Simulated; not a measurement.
# MgH2 (triplet): correlated methods under varied settings at angle H2–Mg1–H3 = 23.7°

What do other methods and options give for MgH2 (triplet) at this geometry, and how long do they take?

Program: an electronic-structure code, Gaussian basis. Level of theory: the settings change from run to run. These are calculated values, not measurements.

12 further runs of the same task are left out: 1 for a known fault of the program, 9 that didn't finish, 2 set aside as unsound or not needed. Runs told in other sessions of the task aren't counted.

## Step 1: The geometry

The geometry derives from a PBE0/def2-TZVP stationary point (not a proven minimum). One angle is set to the value named; bond lengths are kept.

3 atoms, charge 0, spin multiplicity 3.

Atoms are counted from 1 here; the program's logs count them from 0.

Bond lengths: Mg1–H2 1.997 Å, Mg1–H3 1.997 Å, H2–H3 0.821 Å. Angles: H2–Mg1–H3 23.7°, Mg1–H2–H3 78.1°, Mg1–H3–H2 78.1°.

## Step 2: MP2 on ROHF/def2-SVP

The input, in.yaml:

```yaml
crystal:
  periodic: [false, false, false]
  atoms:
    - {symbol: Mg, position_ang: [0.000000, 0.000000, -0.149686]}
    - {symbol: H, position_ang: [0.000000, 0.410416, 1.804730]}
    - {symbol: H, position_ang: [0.000000, -0.410416, 1.804730]}
basis:
  gaussian: {orbitals: def2-SVP, point_charges: [{charge: 1.00, position_ang: [2.838, 0.699, -0.170]}]}
magnetization: {spin_polarized: false, initial_magnetization: 2}
hamiltonian: {pseudopotentials: {relativity: none}}
correlation: {method: mp2, electrons: outside_noble_gas}
scf: {lower_state_search: light}
```

Command:

```bash
dft run in.yaml --threads 1 --pin off --events-out ev --progress --plain --max-ram 2393MiB
```

Log:

```text
Functional definition: HF
  name "HF"
  cite "Fock, Z. Phys. 61, 126 (1930) doi:10.1007/BF01340294"
  parent pbe
  exchange = exact_x
  correlation = 0
248 factors; integrals over basis functions are off by at most 5.1e-4 eV
mean field evaluation 1: about -5459.3355 eV, gradient 8.9e0 eV
mean field evaluation 2: about -5459.3461 eV, gradient 8.9e0 eV
mean field evaluation 4: about -5460.2776 eV, gradient 3.4e-1 eV
mean field evaluation 8: about -5460.2792 eV, gradient 1.9e-3 eV
mean field evaluation 16: about -5459.6732 eV, gradient 2.2e0 eV
mean field -5460.27916274 eV, -200.6615581207 hartree, gradient 7.6e-7 eV, S^2 2.000000; 2 other end points of the search recorded, 0 dependent functions left out
mean field evaluation 32: about -5460.2794 eV, gradient 3.0e-1 eV
5 core orbitals not correlated: weight in the atoms' cores, before any rotation towards them, 1.000 or more for the frozen orbitals, at most 0.000 for the correlated occupied ones
reference -5460.27916274 eV, -200.6615581207 hartree; 3, 1 occupied and 20, 22 virtual orbitals, 248 factors
second order -0.84687915 eV of doubles, -0.00111958 eV of singles
Total energy: -5461.12716147 eV, -200.6927214990 hartree
```

It took 0.15 s on 1 thread of INTEL XEON PLATINUM 8581C at 2.10GHz, shared host.

## Step 3: CASSCF(2,10)/def2-TZVP

The input, in.yaml:

```yaml
crystal:
  periodic: [false, false, false]
  atoms:
    - {symbol: Mg, position_ang: [0.000000, 0.000000, -0.149686]}
    - {symbol: H, position_ang: [0.000000, 0.410416, 1.804730]}
    - {symbol: H, position_ang: [0.000000, -0.410416, 1.804730]}
basis:
  gaussian: {orbitals: def2-TZVP}
magnetization: {spin_polarized: false, initial_magnetization: 2}
correlation: {active_space: {window: {electrons: 2, orbitals: 10}}}
accuracy: high
output: {forces: true}
```

The command is unchanged.

Log:

```text
Functional definition: HF
  name "HF"
  cite "Fock, Z. Phys. 61, 126 (1930) doi:10.1007/BF01340294"
  parent pbe
  exchange = exact_x
  correlation = 0
739 factors; integrals over basis functions are off by at most 3.2e-9 eV
mean field evaluation 1: about -5459.5483 eV, gradient 6.9e0 eV
mean field evaluation 2: about -5459.5540 eV, gradient 6.9e0 eV
mean field evaluation 4: about -5460.4620 eV, gradient 1.0e0 eV
mean field evaluation 8: about -5460.4926 eV, gradient 3.3e-2 eV
mean field evaluation 16: about -5459.7547 eV, gradient 3.9e0 eV
mean field evaluation 32: about -5460.4881 eV, gradient 2.6e-1 eV
mean field -5460.49259595 eV, -200.6694016463 hartree, gradient 3.3e-8 eV, S^2 2.000000; 6 other end points of the search recorded, 0 dependent functions left out
reference -5460.49259595 eV, -200.6694016463 hartree; 8, 6 occupied and 36, 38 virtual orbitals, 739 factors
state -5460.62950046 eV, -200.6744327941 hartree
the calculation of the forces begins
Total energy: -5460.62950046 eV, -200.6744327941 hartree
Atom 0 at     0.000000     0.000000    -0.149686 Å, force    -0.000000     0.000000    -0.315458 eV/Å
Atom 1 at     0.000000     0.410416     1.804730 Å, force     0.000000    -1.071660     0.157729 eV/Å
Atom 2 at     0.000000    -0.410416     1.804730 Å, force     0.000000     1.071660     0.157729 eV/Å
Dipole moment:     0.000000    -0.000000     0.114793 e Å
```

It took 5 s on 1 thread of INTEL XEON PLATINUM 8581C at 2.10GHz, shared host.

From the report: 100 determinants; active occupations 0.99, 0.99, 0.01, 0.01, 0.00, 0.00, 0.00, 0.00, 0.00, 0.00.

## Step 4: FCI/STO-3G

in.yaml: that of step 3 with these lines changed.

```diff
@@ -7,6 +7,5 @@
 basis:
-  gaussian: {orbitals: def2-TZVP}
+  gaussian: {orbitals: STO-3G}
 magnetization: {spin_polarized: false, initial_magnetization: 2}
-correlation: {active_space: {window: {electrons: 2, orbitals: 10}}}
-accuracy: high
+correlation: {method: fci, electrons: outside_noble_gas}
 output: {forces: true}
```

Launched as before.

Log:

```text
Functional definition: HF
  name "HF"
  cite "Fock, Z. Phys. 61, 126 (1930) doi:10.1007/BF01340294"
  parent pbe
  exchange = exact_x
  correlation = 0
161 factors; integrals over basis functions are off by at most 7.9e-8 eV
mean field evaluation 1: about -5384.1629 eV, gradient 7.8e0 eV
mean field evaluation 2: about -5384.2572 eV, gradient 7.9e0 eV
mean field evaluation 4: about -5385.7413 eV, gradient 2.3e0 eV
mean field evaluation 8: about -5385.8670 eV, gradient 6.0e-4 eV
mean field evaluation 16: about -5384.8431 eV, gradient 8.5e-4 eV
mean field evaluation 32: about -5384.8592 eV, gradient 7.9e-2 eV
mean field -5385.86696578 eV, -197.9269603207 hartree, gradient 8.8e-6 eV, S^2 2.000000; 6 other end points of the search recorded, 0 dependent functions left out
mean field evaluation 64: about -5384.8475 eV, gradient 5.9e-4 eV
determinant -5385.86696578 eV, -197.9269603207 hartree, with singles and doubles -5386.56597121 eV, -197.9526482965 hartree
determinant -5384.84312943 eV, -197.8893350288 hartree, with singles and doubles -5385.52628941 eV, -197.9144406951 hartree
5 core orbitals not correlated: weight in the atoms' cores, before any rotation towards them, 1.000 or more for the frozen orbitals, at most 0.000 for the correlated occupied ones
reference -5385.86696578 eV, -197.9269603207 hartree; 3, 1 occupied and 3, 5 virtual orbitals, 161 factors
state -5386.57340107 eV, -197.9529213387 hartree
the calculation of the forces begins
Total energy: -5386.57340107 eV, -197.9529213387 hartree
Atom 0 at     0.000000     0.000000    -0.149686 Å, force     0.000000     0.000000     1.327606 eV/Å
Atom 1 at     0.000000     0.410416     1.804730 Å, force     0.000000     1.830650    -0.663803 eV/Å
Atom 2 at     0.000000    -0.410416     1.804730 Å, force    -0.000000    -1.830650    -0.663803 eV/Å
Dipole moment:    -0.000000    -0.000000    -0.155115 e Å
```

Run time: 0.18 s. Hardware: 1 thread of INTEL XEON PLATINUM 8581C at 2.10GHz, shared host.

From the report: 60 determinants, symmetry B2.

## Step 5: CCSD(T) on ROHF/6-31G

in.yaml: that of step 4 with these lines changed.

```diff
@@ -7,5 +7,6 @@
 basis:
-  gaussian: {orbitals: STO-3G}
+  gaussian: {orbitals: 6-31G}
 magnetization: {spin_polarized: false, initial_magnetization: 2}
-correlation: {method: fci, electrons: outside_noble_gas}
+correlation: {method: ccsd_t, electrons: outside_noble_gas, diis_vectors: 4}
+accuracy: high
 output: {forces: true}
```

Same command.

Log:

```text
Functional definition: HF
  name "HF"
  cite "Fock, Z. Phys. 61, 126 (1930) doi:10.1007/BF01340294"
  parent pbe
  exchange = exact_x
  correlation = 0
359 factors; integrals over basis functions are off by at most 4.5e-9 eV
mean field evaluation 1: about -5458.9540 eV, gradient 6.7e0 eV
mean field evaluation 2: about -5458.9745 eV, gradient 6.7e0 eV
mean field evaluation 4: about -5459.7570 eV, gradient 5.8e-1 eV
mean field evaluation 8: about -5459.7645 eV, gradient 2.5e-3 eV
mean field evaluation 16: about -5459.7234 eV, gradient 1.9e-1 eV
mean field evaluation 32: about -5459.7402 eV, gradient 9.0e-1 eV
mean field evaluation 64: about -5457.1928 eV, gradient 1.1e0 eV
mean field evaluation 96: about -5456.2477 eV, gradient 2.3e-3 eV
mean field evaluation 128: about -5457.2515 eV, gradient 1.3e-1 eV
mean field -5459.76447340 eV, -200.6426436362 hartree, gradient 7.3e-8 eV, S^2 2.000000; 7 other end points of the search recorded, 0 dependent functions left out
determinant -5459.76447340 eV, -200.6426436362 hartree, with singles and doubles -5460.59567385 eV, -200.6731896892 hartree
determinant -5459.39268253 eV, -200.6289805737 hartree, with singles and doubles -5460.19244219 eV, -200.6583711991 hartree
determinant -5457.28372099 eV, -200.5514776666 hartree, with singles and doubles -5458.13913807 eV, -200.5829136644 hartree
determinant -5459.76447340 eV, -200.6426436362 hartree, with singles and doubles -5460.59579271 eV, -200.6731940573 hartree
determinant -5459.39268253 eV, -200.6289805737 hartree, with singles and doubles -5460.19245278 eV, -200.6583715883 hartree
mean field evaluation 160: about -5459.7191 eV, gradient 1.0e0 eV
5 core orbitals not correlated: weight in the atoms' cores, before any rotation towards them, 1.000 or more for the frozen orbitals, at most 0.000 for the correlated occupied ones
reference -5459.76447340 eV, -200.6426436362 hartree; 3, 1 occupied and 9, 11 virtual orbitals, 359 factors
second order -0.57579871 eV of doubles, -0.00095202 eV of singles
cycle   1  -0.83131987 eV  change   -5.7e-7 eV  update   1.4e-6
cycle   2  -0.83132085 eV  change   -9.7e-7 eV  update   9.0e-7
cycle   3  -0.83132101 eV  change   -1.6e-7 eV  update   2.3e-7
cycle   4  -0.83132099 eV  change    1.9e-8 eV  update   1.1e-7
cycle   5  -0.83132098 eV  change    9.8e-9 eV  update   2.0e-8
cycle   6  -0.83132097 eV  change    1.1e-8 eV  update   9.9e-9
cycle   7  -0.83132085 eV  change    1.2e-7 eV  update   3.4e-8
cycle   8  -0.83132081 eV  change    4.0e-8 eV  update   1.3e-8
cycle   9  -0.83132081 eV  change    2.3e-9 eV  update   3.1e-9
cycle  10  -0.83132081 eV  change   -1.2e-9 eV  update   1.1e-9
cycle  11  -0.83132081 eV  change  -9.0e-10 eV  update  4.9e-10
cycle  12  -0.83132081 eV  change  -1.4e-10 eV  update  1.4e-10
perturbative correction -0.00481645 eV, -0.0001770013 hartree
the calculation of the forces begins
Total energy: -5460.60061067 eV, -200.6733711139 hartree
Atom 0 at     0.000000     0.000000    -0.149686 Å, force     0.000000     0.000000    -0.696662 eV/Å
Atom 1 at     0.000000     0.410416     1.804730 Å, force     0.000000    -0.740463     0.348331 eV/Å
Atom 2 at     0.000000    -0.410416     1.804730 Å, force    -0.000000     0.740463     0.348331 eV/Å
Dipole moment:    -0.000000    -0.000000     0.208115 e Å
```

Run time: 0.57 s. Hardware: 1 thread of INTEL XEON PLATINUM 8581C at 2.10GHz, shared host.

From the report: correlation -0.8361 eV; T1 0.007; largest double amplitude 0.06.

## Step 6: CASCI(2,5)/6-31G*

in.yaml: that of step 5 with these lines changed.

```diff
@@ -7,6 +7,5 @@
 basis:
-  gaussian: {orbitals: 6-31G}
+  gaussian: {orbitals: "6-31G*"}
 magnetization: {spin_polarized: false, initial_magnetization: 2}
-correlation: {method: ccsd_t, electrons: outside_noble_gas, diis_vectors: 4}
-accuracy: high
+correlation: {active_space: {window: {electrons: 2, orbitals: 5}, fixed_orbitals: true}}
 output: {forces: true}
```

The command is unchanged.

Log:

```text
Functional definition: HF
  name "HF"
  cite "Fock, Z. Phys. 61, 126 (1930) doi:10.1007/BF01340294"
  parent pbe
  exchange = exact_x
  correlation = 0
201 factors; integrals over basis functions are off by at most 1.1e-3 eV
mean field evaluation 1: about -5459.0776 eV, gradient 6.8e0 eV
mean field evaluation 2: about -5459.0982 eV, gradient 6.8e0 eV
mean field evaluation 4: about -5459.8967 eV, gradient 6.3e-1 eV
mean field evaluation 8: about -5459.9066 eV, gradient 3.4e-3 eV
mean field evaluation 16: about -5459.5257 eV, gradient 1.1e-2 eV
mean field evaluation 32: about -5459.9050 eV, gradient 1.6e-1 eV
mean field -5459.90656444 eV, -200.6478653857 hartree, gradient 7.7e-7 eV, S^2 2.000000; 6 other end points of the search recorded, 0 dependent functions left out
reference -5459.90656444 eV, -200.6478653857 hartree; 8, 6 occupied and 15, 17 virtual orbitals, 201 factors
state -5459.92574016 eV, -200.6485700804 hartree
the calculation of the forces begins
Total energy: -5459.92574016 eV, -200.6485700804 hartree
Atom 0 at     0.000000     0.000000    -0.149686 Å, force     0.000000    -0.000000    -0.564082 eV/Å
Atom 1 at     0.000000     0.410416     1.804730 Å, force    -0.000000    -1.276575     0.282041 eV/Å
Atom 2 at     0.000000    -0.410416     1.804730 Å, force     0.000000     1.276575     0.282041 eV/Å
Dipole moment:    -0.000000    -0.000000     0.216720 e Å
```

Wall time 0.18 s (1 thread of INTEL XEON PLATINUM 8581C at 2.10GHz, shared host).

From the report: 8 determinants; active occupations 1.00, 1.00, 0.00, 0.00, 0.00.

## Step 7: CASCI(4,4)/def2-SVPD

The input, in.yaml:

```yaml
crystal:
  periodic: [false, false, false]
  atoms:
    - {symbol: Mg, position_ang: [0.000000, 0.000000, -0.149686]}
    - {symbol: H, position_ang: [0.000000, 0.410416, 1.804730]}
    - {symbol: H, position_ang: [0.000000, -0.410416, 1.804730]}
basis:
  gaussian: {orbitals: def2-SVPD}
magnetization: {spin_polarized: false, initial_magnetization: 2}
correlation: {active_space: {window: {electrons: 4, orbitals: 4}, fixed_orbitals: true}}
```

Launched as before.

Log:

```text
Functional definition: HF
  name "HF"
  cite "Fock, Z. Phys. 61, 126 (1930) doi:10.1007/BF01340294"
  parent pbe
  exchange = exact_x
  correlation = 0
315 factors; integrals over basis functions are off by at most 2.8e-4 eV
mean field evaluation 1: about -5457.4327 eV, gradient 7.3e0 eV
mean field evaluation 2: about -5457.4394 eV, gradient 7.3e0 eV
mean field evaluation 4: about -5458.4892 eV, gradient 7.5e-1 eV
mean field evaluation 8: about -5458.5063 eV, gradient 5.1e-3 eV
mean field evaluation 16: about -5458.1362 eV, gradient 4.6e-1 eV
mean field evaluation 32: about -5458.1646 eV, gradient 2.9e-1 eV
mean field evaluation 64: about -5458.1340 eV, gradient 1.1e-4 eV
mean field -5458.50630126 eV, -200.5964066630 hartree, gradient 1.2e-6 eV, S^2 2.000000; 8 other end points of the search recorded, 0 dependent functions left out
reference -5458.50630126 eV, -200.5964066630 hartree; 8, 6 occupied and 29, 31 virtual orbitals, 315 factors
state -5458.50699072 eV, -200.5964320001 hartree
Total energy: -5458.50699072 eV, -200.5964320001 hartree
```

Wall time 0.27 s (1 thread of INTEL XEON PLATINUM 8581C at 2.10GHz, shared host).

From the report: 8 determinants; active occupations 2.00, 1.00, 1.00, 0.00.

## Step 8: CASSCF(8,7)/6-31++G**

in.yaml: that of step 7 with these lines changed.

```diff
@@ -7,4 +7,4 @@
 basis:
-  gaussian: {orbitals: def2-SVPD}
+  gaussian: {orbitals: "6-31++G**", fitting: {mean_field: def2-universal-jkfit}}
 magnetization: {spin_polarized: false, initial_magnetization: 2}
-correlation: {active_space: {window: {electrons: 4, orbitals: 4}, fixed_orbitals: true}}
+correlation: {active_space: {window: {electrons: 8, orbitals: 7}}}
```

The command is unchanged.

Log:

```text
Functional definition: HF
  name "HF"
  cite "Fock, Z. Phys. 61, 126 (1930) doi:10.1007/BF01340294"
  parent pbe
  exchange = exact_x
  correlation = 0
148 factors; integrals over basis functions are off by at most 3.6e-1 eV
mean field evaluation 1: about -5458.9477 eV, gradient 7.1e0 eV
mean field evaluation 2: about -5459.9501 eV, gradient 2.2e0 eV
mean field evaluation 4: about -5460.1025 eV, gradient 3.5e-1 eV
mean field evaluation 8: about -5457.4400 eV, gradient 4.9e0 eV
mean field evaluation 16: about -5459.7191 eV, gradient 1.2e-3 eV
mean field evaluation 32: about -5459.7191 eV, gradient 4.6e-6 eV
mean field -5460.10782788 eV, -200.6552616806 hartree, gradient 2.3e-6 eV, S^2 2.000000; 8 other end points of the search recorded, 0 dependent functions left out
reference -5460.10782788 eV, -200.6552616806 hartree; 8, 6 occupied and 27, 29 virtual orbitals, 148 factors
state -5460.83185415 eV, -200.6818691554 hartree
Total energy: -5460.83185415 eV, -200.6818691554 hartree
```

Wall time 4.2 s (1 thread of INTEL XEON PLATINUM 8581C at 2.10GHz, shared host).

From the report: 1,225 determinants; active occupations 2.00, 2.00, 1.97, 1.00, 1.00, 0.02, 0.01.

## Step 9: HF (ROHF)/def2-SVPD

The input, in.yaml:

```yaml
crystal:
  periodic: [false, false, false]
  atoms:
    - {symbol: Mg, position_ang: [0.000000, 0.000000, -0.149686]}
    - {symbol: H, position_ang: [0.000000, 0.410416, 1.804730]}
    - {symbol: H, position_ang: [0.000000, -0.410416, 1.804730]}
basis:
  gaussian: {orbitals: def2-SVPD}
magnetization: {spin_polarized: false, initial_magnetization: 2}
hamiltonian: {xc: hf}
accuracy: high
output: {forces: true, orbitals: {seedname: orbitals}}
```

Same command.

Log:

```text
Functional definition: HF
  name "HF"
  cite "Fock, Z. Phys. 61, 126 (1930) doi:10.1007/BF01340294"
  parent pbe
  exchange = exact_x
  correlation = 0
641 factors; integrals over basis functions are off by at most 3.4e-9 eV
mean field evaluation 1: about -5457.4320 eV, gradient 7.3e0 eV
mean field evaluation 2: about -5457.4393 eV, gradient 7.3e0 eV
mean field evaluation 4: about -5458.4894 eV, gradient 7.5e-1 eV
mean field evaluation 8: about -5458.5064 eV, gradient 5.1e-3 eV
mean field evaluation 16: about -5458.3845 eV, gradient 4.3e-1 eV
mean field evaluation 32: about -5458.1379 eV, gradient 1.6e-1 eV
mean field -5458.50635721 eV, -200.5964087191 hartree, gradient 7.0e-8 eV, S^2 2.000000; 3 other end points of the search recorded, 0 dependent functions left out
the calculation of the forces begins
reference -5458.50635721 eV, -200.5964087191 hartree; 8, 6 occupied and 29, 31 virtual orbitals, 641 factors
Total energy: -5458.50635721 eV, -200.5964087191 hartree
Atom 0 at     0.000000     0.000000    -0.149686 Å, force    -0.000000    -0.000000    -0.407441 eV/Å
Atom 1 at     0.000000     0.410416     1.804730 Å, force     0.000000    -0.970944     0.203720 eV/Å
Atom 2 at     0.000000    -0.410416     1.804730 Å, force    -0.000000     0.970944     0.203720 eV/Å
Dipole moment:     0.000000     0.000000     0.164591 e Å
```

Wall time 0.33 s (1 thread of INTEL XEON PLATINUM 8581C at 2.10GHz, shared host).

## Step 10: HF (UHF)/6-31G

The input, in.yaml:

```yaml
crystal:
  periodic: [false, false, false]
  atoms:
    - {symbol: Mg, position_ang: [0.000000, 0.000000, -0.149686]}
    - {symbol: H, position_ang: [0.000000, 0.410416, 1.804730]}
    - {symbol: H, position_ang: [0.000000, -0.410416, 1.804730]}
basis:
  gaussian: {orbitals: 6-31G}
magnetization: {spin_polarized: true, initial_magnetization: 2}
hamiltonian: {xc: hf, pseudopotentials: {relativity: scalar}}
output: {forces: true, orbitals: {seedname: orbitals}}
```

Same command.

Log:

```text
Functional definition: HF
  name "HF"
  cite "Fock, Z. Phys. 61, 126 (1930) doi:10.1007/BF01340294"
  parent pbe
  exchange = exact_x
  correlation = 0
196 factors; integrals over basis functions are off by at most 1.0e-3 eV
mean field evaluation 1: about -5466.3110 eV, gradient 5.5e0 eV
mean field evaluation 2: about -5466.3324 eV, gradient 5.6e0 eV
mean field evaluation 4: about -5467.3609 eV, gradient 9.7e-1 eV
mean field evaluation 8: about -5467.4022 eV, gradient 5.1e-4 eV
mean field evaluation 16: about -5467.2648 eV, gradient 3.7e-1 eV
mean field evaluation 32: about -5467.0613 eV, gradient 2.2e-1 eV
mean field -5467.40222244 eV, -200.9233257362 hartree, gradient 1.8e-5 eV, S^2 2.000217; 2 other end points of the search recorded, 0 dependent functions left out
the calculation of the forces begins
reference -5467.40222244 eV, -200.9233257362 hartree; 8, 6 occupied and 9, 11 virtual orbitals, 196 factors
Total energy: -5467.40222244 eV, -200.9233257362 hartree
Relativity: scalar
Atom 0 at     0.000000     0.000000    -0.149686 Å, force    -0.000000     0.000000    -0.774503 eV/Å
Atom 1 at     0.000000     0.410416     1.804730 Å, force     0.000000    -1.417716     0.387251 eV/Å
Atom 2 at     0.000000    -0.410416     1.804730 Å, force     0.000000     1.417716     0.387251 eV/Å
Dipole moment:    -0.000000    -0.000000     0.223573 e Å
```

Run time: 0.15 s. Hardware: 1 thread of INTEL XEON PLATINUM 8581C at 2.10GHz, shared host.

From the report: ⟨S²⟩ of the determinant 2.000 (pure triplet: 2.00).

## Step 11: All runs side by side

| level | correlated | functions | energy (eV) | time |
| --- | --- | --- | --- | --- |
| MP2 on ROHF/def2-SVP (beside a point charge) | outside noble gas | 28 | -5461.1272 | 0.15 s |
| CASSCF(2,10)/def2-TZVP |  | 44 | -5460.6295 | 5 s |
| FCI/STO-3G | outside noble gas | 11 | -5386.5734 | 0.18 s |
| CCSD(T) on ROHF/6-31G | outside noble gas | 17 | -5460.6006 | 0.57 s |
| CASCI(2,5)/6-31G* |  | 23 | -5459.9257 | 0.18 s |
| CASCI(4,4)/def2-SVPD |  | 37 | -5458.5070 | 0.27 s |
| CASSCF(8,7)/6-31++G** |  | 35 | -5460.8319 | 4.2 s |
| HF (ROHF)/def2-SVPD |  | 37 | -5458.5064 | 0.33 s |
| HF (UHF)/6-31G (relativity set) |  | 17 | -5467.4022 | 0.15 s |

## Step 12: Summary of results

| quantity | value |
| --- | --- |
| runs | 9 |
| quickest | MP2 on ROHF/def2-SVP (beside a point charge), 0.15 s |
| slowest | CASSCF(2,10)/def2-TZVP, 5 s |

What this shows: Total energies in different bases, with other cores or another treatment of relativity can't be set against each other. CASSCF(2,10)/def2-TZVP took 33 times as long as MP2 on ROHF/def2-SVP (beside a point charge); the jobs differ in more than the method.

Hardware for the timed runs behind this: one thread of Intel Xeon Platinum 8581C. The machines were shared, and the program was a development build.
